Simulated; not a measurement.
Tetradymite Bi₂Se₃ was calculated with PBE-D4 (plane waves, PAW).

Settings: plane-wave cutoff 520 eV, 10×10×10 k mesh, Fermi–Dirac smearing 0.01 eV, scalar-relativistic PAW data made under PBE.

Cell (relaxed at this level):

```cif
data_Bi6Se9
_chemical_formula_sum 'Bi6 Se9'
_space_group_name_H-M_alt 'R-3m :H'
_space_group_IT_number 166
_space_group_name_Hall '-R 3 2"'
_cell_length_a 4.14289
_cell_length_b 4.14289
_cell_length_c 28.42635
_cell_angle_alpha 90.000
_cell_angle_beta 90.000
_cell_angle_gamma 120.000
loop_
_atom_site_label
_atom_site_type_symbol
_atom_site_symmetry_multiplicity
_atom_site_Wyckoff_symbol
_atom_site_fract_x
_atom_site_fract_y
_atom_site_fract_z
_atom_site_occupancy
Bi1 Bi 6 c 0.00000 0.00000 0.40089 1
Se1 Se 3 a 0.00000 0.00000 0.00000 1
Se2 Se 6 c 0.00000 0.00000 0.21047 1
```
(The calculation used a cell of 5 atoms; values per cell refer to that cell.)

Q: Give the computed bulk modulus, band gap and pressure derivative B′ of the bulk modulus.

A: 
bulk modulus: 37.1 GPa
band gap: 0.16 eV
pressure derivative B′ of the bulk modulus: 10.8

Measured, for comparison: band gap 0.3 eV (temperature not stated, no zero-point or thermal correction; as tabulated in Park and Ryu (2016), arXiv:1610.06451).

Note: the bulk modulus comes from volumes at which shape and atoms were relaxed.

Spin–orbit coupling is not included. In Bi₂Se₃ it inverts the band edges at Γ and leaves an inverted gap (a topological insulator), so the computed gap of 0.16 eV differs in character from the measured one.

Computed values are for the static lattice.

Cost on a shared machine: very roughly 40 core-minutes.
